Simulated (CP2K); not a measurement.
# C5H6 (cyclopentadiene) at PM6

Aim: the energy change on altering one bond length of C5H6 (cyclopentadiene) at PM6, from 2 runs. 

Program for the calculation: CP2K 2026.2.

6 further runs of the same task are left out: 3 that didn't finish, 3 set aside as unsound or not needed.

**Measured values to compare with.**

NIST CCCBDB quotes, for the gas: dipole moment 0.42 D.

How close the calculation comes is told below.

### Step 1. The structure to begin with

The species is C5H6 (11 atoms), meant as a singlet with charge 0. SMILES: `C1=CCC=C1`. Geometry: relaxed at PBE0-D4/def2-TZVP.

Bond lengths: C1–C2 1.342 Å, C2–C3 1.493 Å, C3–C4 1.493 Å, C1–C5 1.460 Å, C4–C5 1.342 Å, C1–H6 1.082 Å, C2–H7 1.081 Å, C3–H8 1.098 Å, C3–H9 1.098 Å, C4–H10 1.081 Å, C5–H11 1.082 Å. Some angles: C1–C2–C3 109.1°, C2–C1–C5 109.2°, C2–C3–C4 103.4°, C3–C4–C5 109.1°, C1–C5–C4 109.2°, C1–C2–H7 126.8°, C3–C2–H7 124.1°, C2–C1–H6 126.1°, C5–C1–H6 124.7°, C2–C3–H8 112.0°.

### Step 2. A single-point energy at PM6

molecule.xyz reads:

```xyz
11

C     -1.190900     0.435600    -0.253200
C     -0.728000     0.015400     0.934400
C      0.696000    -0.404800     0.781800
C      0.975900    -0.162000    -0.664000
C     -0.129400     0.325400    -1.248800
H     -2.189500     0.800700    -0.455900
H     -1.275300    -0.023600     1.866100
H      0.845500    -1.456900     1.058000
H      1.366100     0.173100     1.432000
H      1.927600    -0.357200    -1.138600
H     -0.232600     0.597500    -2.291400
```

run.inp reads:

```
&GLOBAL
  PROJECT_NAME run
  RUN_TYPE ENERGY
  PRINT_LEVEL MEDIUM
&END GLOBAL
&FORCE_EVAL
  METHOD QS
  &DFT
    CHARGE 0
    MULTIPLICITY 1
    &QS
      METHOD PM6
      EPS_DEFAULT 1.0E-10
      &SE
        &COULOMB
          CUTOFF [angstrom] 50
          RC_RANGE [angstrom] 0
        &END COULOMB
        &EXCHANGE
          CUTOFF [angstrom] 50
          RC_RANGE [angstrom] 0
        &END EXCHANGE
      &END SE
    &END QS
    &POISSON
      PERIODIC NONE
      POISSON_SOLVER ANALYTIC
    &END POISSON
    &SCF
      SCF_GUESS ATOMIC
      EPS_SCF 1.0E-07
      MAX_SCF 150
      ADDED_MOS 2
      &DIAGONALIZATION
        ALGORITHM STANDARD
      &END DIAGONALIZATION
      &MIXING
        METHOD DIRECT_P_MIXING
        ALPHA 0.4
      &END MIXING
    &END SCF
    &PRINT
      &MOMENTS
        PERIODIC F
        REFERENCE COM
        MAX_MOMENT 1
      &END MOMENTS
      &MO ON
        ENERGIES T
        OCCUPATION_NUMBERS T
        NDIGITS 6
        &EACH
          QS_SCF 0
        &END EACH
        ADD_LAST NUMERIC
      &END MO
      &HIRSHFELD OFF
      &END HIRSHFELD
    &END PRINT
  &END DFT
  &SUBSYS
    &CELL
      ABC [angstrom] 12.1 10.3 12.2
      PERIODIC NONE
    &END CELL
    &TOPOLOGY
      COORD_FILE_NAME molecule.xyz
      COORD_FILE_FORMAT XYZ
      &CENTER_COORDINATES
      &END CENTER_COORDINATES
    &END TOPOLOGY
  &END SUBSYS
&END FORCE_EVAL
```

Command:

```
$ OMP_NUM_THREADS=1 cp2k.psmp -i run.inp -o run.out
```

The program printed:

```text
CP2K| version string:                                       CP2K version 2026.2
[...]
 GLOBAL| Method name                                                        CP2K
[...]
 GLOBAL| Run type                                                         ENERGY
[...]
                             - Atoms:                                         11
[...]
                             - Spherical basis functions:                     26
[...]
 Number of electrons:                                                         26
[...]
     1 P_Mix/Diag. 0.40E+00    0.0     0.74657058       -17.4695291840 -1.75E+01
[...]
    18 DIIS/Diag.  0.77E-07    0.0     0.00000009       -25.4542133608 -7.82E-14
  *** SCF run converged in    18 steps ***
  Core-core repulsion energy [eV]:                           1945.56524310243094
  Core Hamiltonian energy [eV]:                             -1099.48026482695059
  Two-electron integral energy [eV]:                        -3077.45869760529195
  Electronic energy [eV]:                                   -2638.20961362959633
  Total energy [eV]:                                         -692.64437052716573
  Atomic reference energy [eV]:                               694.09824221212568
  Heat of formation [kcal/mol]:                                33.52708018880847
[...]
 SE_DIPOLE| Moment [Debye]         -0.45898521       0.26608815      -0.51885245
 SE_DIPOLE| Derivative [a.u.]       0.00000000       0.00000000       0.00000000
 ENERGY| Total FORCE_EVAL ( QS ) energy [hartree]            -25.454213360790924
[...]
```

Wall time 0.91 s (1 thread of Intel Xeon Platinum 8488C (Sapphire Rapids), shared host); peak memory 0.2 GiB.

### Step 3. The distorted shape, same level

molecule.xyz reads:

```xyz
11

C     -1.175422     0.394790    -0.096830
C     -0.712522    -0.025410     1.090770
C      0.711478    -0.445610     0.938170
C      0.991378    -0.202810    -0.507630
C     -0.113922     0.284590    -1.092430
H     -2.174022     0.759890    -0.299530
H     -1.259822    -0.064410     2.022470
H      0.860978    -1.497710     1.214370
H      1.381578     0.132290     1.588370
H      1.943078    -0.398010    -0.982230
H     -0.232600     0.597500    -2.291400
```

calc.inp reads:

```
&GLOBAL
    PROJECT calc
    RUN_TYPE ENERGY
    PRINT_LEVEL MEDIUM
&END

&FORCE_EVAL
    METHOD QS
    &DFT
        &QS
            METHOD PM6
            EPS_DEFAULT 1.0E-10
            &SE
                &COULOMB
                    CUTOFF [angstrom] 50
                    RC_RANGE [angstrom] 0
                &END
                &EXCHANGE
                    CUTOFF [angstrom] 50
                    RC_RANGE [angstrom] 0
                &END
            &END
        &END
        # cluster boundary conditions
        &POISSON
            PERIODIC NONE
            POISSON_SOLVER ANALYTIC
        &END
        # self-consistent field
        &SCF
            SCF_GUESS ATOMIC
            EPS_SCF 1.0E-07
            MAX_SCF 150
            ADDED_MOS 2
            &DIAGONALIZATION
                ALGORITHM STANDARD
            &END
            &MIXING
                METHOD DIRECT_P_MIXING
                ALPHA 0.4
            &END
        &END
        # extra output
        &PRINT
            &MOMENTS
                PERIODIC F
                REFERENCE COM
                MAX_MOMENT 1
            &END
            &MO ON
                ENERGIES T
                OCCUPATION_NUMBERS T
                NDIGITS 6
                &EACH
                    QS_SCF 0
                &END
                ADD_LAST NUMERIC
            &END
            &HIRSHFELD OFF
            &END
        &END
    &END
    &SUBSYS
        # vacuum box
        &CELL
            ABC 12.1 10.3 12.3
            PERIODIC NONE
        &END
        &TOPOLOGY
            COORD_FILE_NAME molecule.xyz
            COORD_FILE_FORMAT XYZ
            &CENTER_COORDINATES
            &END
        &END
    &END
&END
```

Command:

```
$ OMP_NUM_THREADS=1 cp2k.psmp -i calc.inp > calc.out 2>&1
```

The program printed:

```text
CP2K| version string:                                       CP2K version 2026.2
[...]
 GLOBAL| Method name                                                        CP2K
[...]
 GLOBAL| Run type                                                         ENERGY
[...]
                             - Atoms:                                         11
[...]
                             - Spherical basis functions:                     26
[...]
 Number of electrons:                                                         26
[...]
     1 P_Mix/Diag. 0.40E+00    0.0     0.74974459       -17.5414466309 -1.75E+01
[...]
    21 DIIS/Diag.  0.23E-07    0.0     0.00000003       -25.4420764445 -5.68E-14
  *** SCF run converged in    21 steps ***
  Core-core repulsion energy [eV]:                           1936.36668770325559
  Core Hamiltonian energy [eV]:                             -1098.07759566208506
  Two-electron integral energy [eV]:                        -3061.20640055902140
  Electronic energy [eV]:                                   -2628.68079594159599
  Total energy [eV]:                                         -692.31410823834040
  Atomic reference energy [eV]:                               694.09824221212568
  Heat of formation [kcal/mol]:                                41.14311010075266
[...]
 SE_DIPOLE| Moment [Debye]         -0.39741512       0.19892222      -0.31179154
 SE_DIPOLE| Derivative [a.u.]       0.00000000       0.00000000       0.00000000
 ENERGY| Total FORCE_EVAL ( QS ) energy [hartree]            -25.442076444470672
[...]
```

Run time: 0.91 s. Hardware: 1 thread of Intel Xeon Platinum 8488C (Sapphire Rapids), shared host; peak memory 0.2 GiB.

### Step 4. Summary of results

Level: PM6.

| quantity | value |
| --- | --- |
| first shape: total energy | -25.45421 Eh |
| first shape: dipole moment | 0.74 D |
| first shape: HOMO energy | -9.22 eV |
| first shape: LUMO energy | 0.57 eV |
| first shape: HOMO–LUMO gap | 9.80 eV |
| first shape: heat of formation | 33.5 kcal/mol |
| distorted shape: total energy | -25.44208 Eh |
| distorted shape: dipole moment | 0.54 D |
| distorted shape: HOMO energy | -9.16 eV |
| distorted shape: LUMO energy | 0.63 eV |
| distorted shape: HOMO–LUMO gap | 9.79 eV |
| distorted shape: heat of formation | 41.1 kcal/mol |
| energy change with the C5–H11 bond stretched from 1.082 to 1.245 Å | 0.330 eV |

In words: With the C5–H11 bond stretched from 1.082 to 1.245 Å the energy rises by 0.33 eV (7.6 kcal/mol). The first shape isn't relaxed at this level, so the change isn't measured from a minimum. Experiment gives 0.42 D for the dipole moment (NIST CCCBDB), so the computed value is 0.32 D (77 %) too high.
